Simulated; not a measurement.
# SiH2Cl (doublet): correlated methods under varied settings at distance Cl1–H2 along a hydrogen transfer = 1.279 Å

Aim: run SiH2Cl (doublet) at one geometry under a spread of methods and options, and see what each costs and gives.

Program: an electronic-structure code, Gaussian basis. Level of theory: the settings change from run to run. These are calculated values, not measurements.

8 further runs of the same task are left out: 8 that didn't finish.

## 1. What is computed

The geometry derives from fragments relaxed apart (PBE0/def2-TZVP) and kept rigid, so it is no stationary point. A hydrogen atom is moved between rigid fragments.

4 atoms, charge 0, spin multiplicity 2.

Atoms are counted from 1 here; the program's logs count them from 0.

Bond lengths: Cl1–H2 1.279 Å, Si3–H4 1.532 Å.

## 2. HF/6-31G

Input file in.yaml:

```yaml
crystal:
  periodic: [false, false, false]
  atoms:
    - {symbol: Cl, position_ang: [-1.566653, 0.022748, 0.000000]}
    - {symbol: H, position_ang: [-0.287853, 0.022748, 0.000000]}
    - {symbol: Si, position_ang: [1.905347, 0.022748, 0.000000]}
    - {symbol: H, position_ang: [2.301782, -1.456765, 0.000000]}
basis:
  gaussian: {orbitals: 6-31G}
magnetization: {spin_polarized: false, initial_magnetization: 1}
hamiltonian: {xc: hf}
output: {orbitals: {seedname: orbitals}}
```

Command:

```sh
$ dft run in.yaml --threads 1 --pin off --events-out ev --progress --plain --max-ram 2393MiB
```

Output:

```text
Functional definition: HF
  name "HF"
  cite "Fock, Z. Phys. 61, 126 (1930) doi:10.1007/BF01340294"
  parent pbe
  exchange = exact_x
  correlation = 0
344 factors; integrals over basis functions are off by at most 2.9e-4 eV
mean field evaluation 1: about -20391.9340 eV, gradient 1.2e1 eV
mean field evaluation 2: about -20391.9351 eV, gradient 1.2e1 eV
mean field evaluation 4: about -20392.7770 eV, gradient 8.7e-1 eV
mean field evaluation 8: about -20392.7848 eV, gradient 8.3e-4 eV
mean field evaluation 16: about -20392.6124 eV, gradient 3.2e0 eV
mean field evaluation 32: about -20392.6536 eV, gradient 4.8e-2 eV
mean field -20392.78479285 eV, -749.4210184114 hartree, gradient 4.2e-6 eV, S^2 0.750000; 2 other end points of the search recorded, 0 dependent functions left out
reference -20392.78479285 eV, -749.4210184114 hartree; 17, 16 occupied and 13, 14 virtual orbitals, 344 factors
Total energy: -20392.78479285 eV, -749.4210184114 hartree
```

Run time: 0.42 s. Hardware: 1 thread of Intel Xeon Platinum 8375C at 2.90GHz, shared host.

## 3. NEVPT2(3,4)/STO-3G

Changes to in.yaml since step 2:

```diff
@@ -8,5 +8,6 @@
 basis:
-  gaussian: {orbitals: 6-31G}
+  gaussian: {orbitals: STO-3G}
 magnetization: {spin_polarized: false, initial_magnetization: 1}
-hamiltonian: {xc: hf}
-output: {orbitals: {seedname: orbitals}}
+hamiltonian: {pseudopotentials: {relativity: none}}
+correlation: {method: sc_nevpt2, electrons: valence, active_space: {window: {electrons: 3, orbitals: 4}}}
+output: {forces: true}
```

The command is unchanged.

Output, cut to the lines that bear on the results:

```text
Functional definition: HF
  name "HF"
  cite "Fock, Z. Phys. 61, 126 (1930) doi:10.1007/BF01340294"
  parent pbe
[...]
208 factors; integrals over basis functions are off by at most 2.7e-5 eV
[...]
mean field -20169.10068455 eV, -741.2007790496 hartree, gradient 2.3e-6 eV, S^2 0.750000; 6 other end points of the search recorded, 0 dependent functions left out
reference -20169.10068455 eV, -741.2007790496 hartree; 17, 16 occupied and 3, 4 virtual orbitals, 208 factors
state -20169.64468856 eV, -741.2207708283 hartree
state -20169.64468856 eV, -741.2207708283 hartree; corrected -20170.14070512 eV, -741.2389991006 hartree
state -20169.52895441 eV, -741.2165176767 hartree
state -20169.52895441 eV, -741.2165176767 hartree; corrected -20170.14451837 eV, -741.2391392349 hartree
state -20169.52895441 eV, -741.2165176767 hartree; corrected -20170.14451837 eV, -741.2391392349 hartree
the orbitals are reached from a further start. From the first start the search ends at -20169.64468393 eV, -741.2207706581 hartree
[...]
WARN: the results are in doubt because another end's mean lies 0.116 eV lower, and its corrected mean 0.004 eV higher
Total energy: -20170.14451837 eV, -741.2391392349 hartree
Atom 0 at    -1.566653     0.022748     0.000000 Å, force    -3.450396    -0.025965    -0.000000 eV/Å
Atom 1 at    -0.287853     0.022748     0.000000 Å, force     3.550678     0.040097     0.000000 eV/Å
Atom 2 at     1.905347     0.022748     0.000000 Å, force     0.206785    -1.154545    -0.000000 eV/Å
Atom 3 at     2.301782    -1.456765     0.000000 Å, force    -0.307067     1.140413    -0.000000 eV/Å
Dipole moment:     0.653252     0.041453     0.000000 e Å
In doubt: another end's mean lies 0.116 eV lower, and its corrected mean 0.004 eV higher
```

It took 0.57 s on 1 thread of Intel Xeon Platinum 8375C at 2.90GHz, shared host.

From the report: 12 determinants; active occupations 1.96, 1.00, 0.04, 0.00. The program marks this result as in doubt; its last lines say why.

## 4. CCSDT(Q) on UHF/6-31G

Input file in.yaml:

```yaml
crystal:
  periodic: [false, false, false]
  atoms:
    - {symbol: Cl, position_ang: [-1.566653, 0.022748, 0.000000]}
    - {symbol: H, position_ang: [-0.287853, 0.022748, 0.000000]}
    - {symbol: Si, position_ang: [1.905347, 0.022748, 0.000000]}
    - {symbol: H, position_ang: [2.301782, -1.456765, 0.000000]}
basis:
  gaussian: {orbitals: 6-31G}
magnetization: {spin_polarized: true, initial_magnetization: 1}
correlation: {method: ccsdt_q, electrons: outside_noble_gas}
scf: {lower_state_search: off}
```

Same command.

Output, cut to the lines that bear on the results:

```text
Functional definition: HF
  name "HF"
  cite "Fock, Z. Phys. 61, 126 (1930) doi:10.1007/BF01340294"
  parent pbe
[...]
590 factors; integrals over basis functions are off by at most 4.9e-8 eV
[...]
mean field -20392.82766971 eV, -749.4225941066 hartree, gradient 1.2e-6 eV, S^2 0.757179; 0 other end points of the search recorded, 0 dependent functions left out
10 core orbitals not correlated: weight in the atoms' cores, before any rotation towards them, 1.000 or more for the frozen orbitals, at most 0.000 for the correlated occupied ones
reference -20392.82766971 eV, -749.4225941066 hartree; 7, 6 occupied and 13, 14 virtual orbitals, 590 factors
second order -2.18764142 eV of doubles, -0.00000000 eV of singles
cycle   1  -2.61673863 eV  change   -4.3e-1 eV  update   6.3e-2
[...]
cycle  17  -2.88391389 eV  change    8.1e-8 eV  update   1.2e-6
perturbative correction -0.00141014 eV, -0.0000518216 hartree
Total energy: -20395.71299373 eV, -749.5286278089 hartree
Checks for a lower state left out: stability, starts, cluster_reference, orbital_swaps, neighbouring_geometries, increment
```

Wall time 4.5 s (1 thread of Intel Xeon Platinum 8375C at 2.90GHz, shared host).

From the report: ⟨S²⟩ of the determinant 0.757 (pure doublet: 0.75); correlation -2.8853 eV; T1 0.009; largest double amplitude 0.08.

## 5. CCSD(T) on ROHF/cc-pVDZ

Changes to in.yaml since step 4:

```diff
@@ -8,5 +8,6 @@
 basis:
-  gaussian: {orbitals: 6-31G}
-magnetization: {spin_polarized: true, initial_magnetization: 1}
-correlation: {method: ccsdt_q, electrons: outside_noble_gas}
+  gaussian: {orbitals: cc-pVDZ}
+magnetization: {spin_polarized: false, initial_magnetization: 1}
+correlation: {method: ccsd_t, electrons: outside_noble_gas}
 scf: {lower_state_search: off}
+output: {forces: true}
```

Same command.

Output, cut to the lines that bear on the results:

```text
Functional definition: HF
  name "HF"
  cite "Fock, Z. Phys. 61, 126 (1930) doi:10.1007/BF01340294"
  parent pbe
[...]
470 factors; integrals over basis functions are off by at most 1.3e-3 eV
[...]
mean field -20395.08035936 eV, -749.5053789246 hartree, gradient 3.0e-6 eV, S^2 0.750000; 0 other end points of the search recorded, 0 dependent functions left out
10 core orbitals not correlated: weight in the atoms' cores, before any rotation towards them, 1.000 or more for the frozen orbitals, at most 0.000 for the correlated occupied ones
reference -20395.08035936 eV, -749.5053789246 hartree; 7, 6 occupied and 29, 30 virtual orbitals, 470 factors
second order -5.96961216 eV of doubles, -0.06671348 eV of singles
cycle   1  -6.79603562 eV  change   -7.6e-1 eV  update   6.7e-2
[...]
cycle  18  -7.08178731 eV  change    1.9e-8 eV  update   3.6e-8
perturbative correction -0.13124750 eV, -0.0048232567 hartree
[...]
Total energy: -20402.29339417 eV, -749.7704530645 hartree
Atom 0 at    -1.566653     0.022748     0.000000 Å, force    -1.425040    -0.022258    -0.000000 eV/Å
Atom 1 at    -0.287853     0.022748     0.000000 Å, force     0.810232     0.041188     0.000000 eV/Å
Atom 2 at     1.905347     0.022748     0.000000 Å, force     0.590914     0.037312     0.000000 eV/Å
Atom 3 at     2.301782    -1.456765     0.000000 Å, force     0.023895    -0.056242    -0.000000 eV/Å
Dipole moment:     0.456346    -0.030045    -0.000000 e Å
Checks for a lower state left out: starts, cluster_reference, orbital_swaps, neighbouring_geometries, increment
```

Wall time 4 s (1 thread of Intel Xeon Platinum 8375C at 2.90GHz, shared host).

From the report: correlation -7.2130 eV; T1 0.015; largest double amplitude 0.08.

## 6. MP2 on ROHF/6-31G

Changes to in.yaml since step 5:

```diff
@@ -8,6 +8,5 @@
 basis:
-  gaussian: {orbitals: cc-pVDZ}
+  gaussian: {orbitals: 6-31G}
 magnetization: {spin_polarized: false, initial_magnetization: 1}
-correlation: {method: ccsd_t, electrons: outside_noble_gas}
-scf: {lower_state_search: off}
+correlation: {method: mp2, electrons: valence}
 output: {forces: true}
```

Same command.

Output, cut to the lines that bear on the results:

```text
Functional definition: HF
  name "HF"
  cite "Fock, Z. Phys. 61, 126 (1930) doi:10.1007/BF01340294"
  parent pbe
[...]
344 factors; integrals over basis functions are off by at most 2.9e-4 eV
[...]
mean field -20392.78479285 eV, -749.4210184114 hartree, gradient 2.3e-6 eV, S^2 0.750000; 6 other end points of the search recorded, 0 dependent functions left out
[...]
10 core orbitals not correlated: weight in the atoms' cores, before any rotation towards them, 1.000 or more for the frozen orbitals, at most 0.000 for the correlated occupied ones
reference -20392.78479285 eV, -749.4210184114 hartree; 7, 6 occupied and 13, 14 virtual orbitals, 344 factors
second order -2.20502036 eV of doubles, -0.02389274 eV of singles
[...]
Total energy: -20395.01370596 eV, -749.5029294571 hartree
Atom 0 at    -1.566653     0.022748     0.000000 Å, force    -2.380458    -0.037652     0.000000 eV/Å
Atom 1 at    -0.287853     0.022748     0.000000 Å, force     1.692834     0.098325    -0.000000 eV/Å
Atom 2 at     1.905347     0.022748     0.000000 Å, force     0.512708     0.377911    -0.000000 eV/Å
Atom 3 at     2.301782    -1.456765     0.000000 Å, force     0.174915    -0.438584     0.000000 eV/Å
Dipole moment:     0.608476    -0.097944    -0.000000 e Å
```

Wall time 1.2 s (1 thread of Intel Xeon Platinum 8375C at 2.90GHz, shared host).

## 7. BCCD(T) on UHF/cc-pVDZ

Changes to in.yaml since step 6:

```diff
@@ -8,5 +8,4 @@
 basis:
-  gaussian: {orbitals: 6-31G}
-magnetization: {spin_polarized: false, initial_magnetization: 1}
-correlation: {method: mp2, electrons: valence}
-output: {forces: true}
+  gaussian: {orbitals: cc-pVDZ}
+magnetization: {spin_polarized: true, initial_magnetization: 1}
+correlation: {method: bccd_t, electrons: valence}
```

Launched as before.

Output, cut to the lines that bear on the results:

```text
Functional definition: HF
  name "HF"
  cite "Fock, Z. Phys. 61, 126 (1930) doi:10.1007/BF01340294"
  parent pbe
[...]
470 factors; integrals over basis functions are off by at most 1.3e-3 eV
[...]
mean field -20395.20557741 eV, -749.5099806031 hartree, gradient 3.0e-6 eV, S^2 0.770260; 12 other end points of the search recorded, 0 dependent functions left out
determinant -20395.20557741 eV, -749.5099806031 hartree, with singles and doubles -20402.16602352 eV, -749.7657722795 hartree
determinant -20395.08575055 eV, -749.5055770470 hartree, with singles and doubles -20402.05025286 eV, -749.7615177862 hartree
determinant -20392.92396617 eV, -749.4261329362 hartree, with singles and doubles -20399.80045134 eV, -749.6788391054 hartree
determinant -20392.89475292 eV, -749.4250593693 hartree, with singles and doubles -20399.75795863 eV, -749.6772775272 hartree
determinant -20392.85284202 eV, -749.4235191720 hartree, with singles and doubles -20399.66768281 eV, -749.6739599518 hartree
determinant -20391.78832686 eV, -749.3843989617 hartree, with singles and doubles -20398.77345967 eV, -749.6410978576 hartree
determinant -20395.20557741 eV, -749.5099806031 hartree, with singles and doubles -20402.16593466 eV, -749.7657690139 hartree
determinant -20395.08575055 eV, -749.5055770470 hartree, with singles and doubles -20402.05664548 eV, -749.7617527108 hartree
10 core orbitals not correlated: weight in the atoms' cores, before any rotation towards them, 1.000 or more for the frozen orbitals, at most 0.000 for the correlated occupied ones
reference -20395.20557741 eV, -749.5099806031 hartree; 7, 6 occupied and 29, 30 virtual orbitals, 470 factors
second order -5.89499502 eV of doubles, -0.00000000 eV of singles
cycle   1  -6.95779854 eV  change    2.6e-3 eV  update   2.7e-3
[...]
cycle   7  -6.95611260 eV  change    1.9e-6 eV  update   8.1e-6
perturbative correction -0.13161060 eV, -0.0048366003 hartree
Total energy: -20402.29330061 eV, -749.7704496263 hartree
```

Run time: 8.5 s. Hardware: 1 thread of Intel Xeon Platinum 8375C at 2.90GHz, shared host.

From the report: ⟨S²⟩ of the determinant 0.770 (pure doublet: 0.75); correlation -7.0877 eV; largest double amplitude 0.08.

## 8. MP2 on ROHF/cc-pVDZ

Changes to in.yaml since step 7:

```diff
@@ -9,3 +9,3 @@
   gaussian: {orbitals: cc-pVDZ}
-magnetization: {spin_polarized: true, initial_magnetization: 1}
-correlation: {method: bccd_t, electrons: valence}
+magnetization: {spin_polarized: false, initial_magnetization: 1}
+correlation: {method: mp2, electrons: all}
```

The command is unchanged.

Output:

```text
Functional definition: HF
  name "HF"
  cite "Fock, Z. Phys. 61, 126 (1930) doi:10.1007/BF01340294"
  parent pbe
  exchange = exact_x
  correlation = 0
470 factors; integrals over basis functions are off by at most 1.3e-3 eV
mean field evaluation 1: about -20394.1639 eV, gradient 1.3e1 eV
mean field evaluation 2: about -20394.1650 eV, gradient 1.3e1 eV
mean field evaluation 4: about -20395.0677 eV, gradient 1.3e0 eV
mean field evaluation 8: about -20395.0804 eV, gradient 1.5e-3 eV
mean field evaluation 16: about -20394.9626 eV, gradient 1.3e-6 eV
mean field evaluation 32: about -20394.9626 eV, gradient 2.9e-4 eV
mean field -20395.08035936 eV, -749.5053789246 hartree, gradient 3.0e-6 eV, S^2 0.750000; 6 other end points of the search recorded, 0 dependent functions left out
mean field evaluation 64: about -20395.1119 eV, gradient 6.8e-1 eV
reference -20395.08035936 eV, -749.5053789246 hartree; 17, 16 occupied and 29, 30 virtual orbitals, 470 factors
second order -6.30551597 eV of doubles, -0.06688679 eV of singles
Total energy: -20401.45276212 eV, -749.7395604065 hartree
```

Run time: 2.4 s. Hardware: 1 thread of Intel Xeon Platinum 8375C at 2.90GHz, shared host.

## 9. CASSCF(13,8)/cc-pVDZ

Changes to in.yaml since step 8:

```diff
@@ -10,2 +10,2 @@
 magnetization: {spin_polarized: false, initial_magnetization: 1}
-correlation: {method: mp2, electrons: all}
+correlation: {active_space: {window: {electrons: 13, orbitals: 8}}}
```

Launched as before.

Output, cut to the lines that bear on the results:

```text
Functional definition: HF
  name "HF"
  cite "Fock, Z. Phys. 61, 126 (1930) doi:10.1007/BF01340294"
  parent pbe
[...]
470 factors; integrals over basis functions are off by at most 1.3e-3 eV
[...]
mean field -20395.08035936 eV, -749.5053789246 hartree, gradient 3.0e-6 eV, S^2 0.750000; 6 other end points of the search recorded, 0 dependent functions left out
reference -20395.08035936 eV, -749.5053789246 hartree; 17, 16 occupied and 29, 30 virtual orbitals, 470 factors
state -20395.54946251 eV, -749.5226181474 hartree
[...]
the orbitals are reached from a further start. From the first start the search ends at -20395.52822465 eV, -749.5218376703 hartree
Total energy: -20395.54946251 eV, -749.5226181474 hartree
```

It took 12 s on 1 thread of Intel Xeon Platinum 8375C at 2.90GHz, shared host.

From the report: 224 determinants; active occupations 2.00, 2.00, 2.00, 2.00, 2.00, 1.94, 1.00, 0.06.

## 10. The runs in one table

Where basis and cores are those of an earlier UCCSDT(Q)/cc-pVDZ run (-20402.3256 eV), and the state is the same kind, the miss against it is given. † marks a result that the program doubts.

```tsv
level	correlated	functions	energy (eV)	from UCCSDT(Q) (meV)	time
HF/6-31G		30	-20392.7848		0.42 s
NEVPT2(3,4)/STO-3G †	valence	20	-20170.1445		0.57 s
CCSDT(Q) on UHF/6-31G	outside noble gas	30	-20395.7130		4.5 s
CCSD(T) on ROHF/cc-pVDZ	outside noble gas	46	-20402.2934	32.2	4 s
MP2 on ROHF/6-31G	valence	30	-20395.0137		1.2 s
BCCD(T) on UHF/cc-pVDZ	valence	46	-20402.2933	32.3	8.5 s
MP2 on ROHF/cc-pVDZ	all	46	-20401.4528		2.4 s
CASSCF(13,8)/cc-pVDZ		46	-20395.5495	6776.1	12 s
```

## 11. Results

| quantity | value |
| --- | --- |
| runs | 8 |
| quickest | HF/6-31G, 0.42 s |
| slowest | CASSCF(13,8)/cc-pVDZ, 12 s |

What this shows: Total energies in different bases, with other cores or another treatment of relativity can't be set against each other. CASSCF(13,8)/cc-pVDZ took 29 times as long as HF/6-31G; the jobs differ in more than the method. Among the correlated runs with a miss given, it spans +32 to +32 meV. Hartree-Fock, CASSCF and CASCI lack dynamic correlation by design.
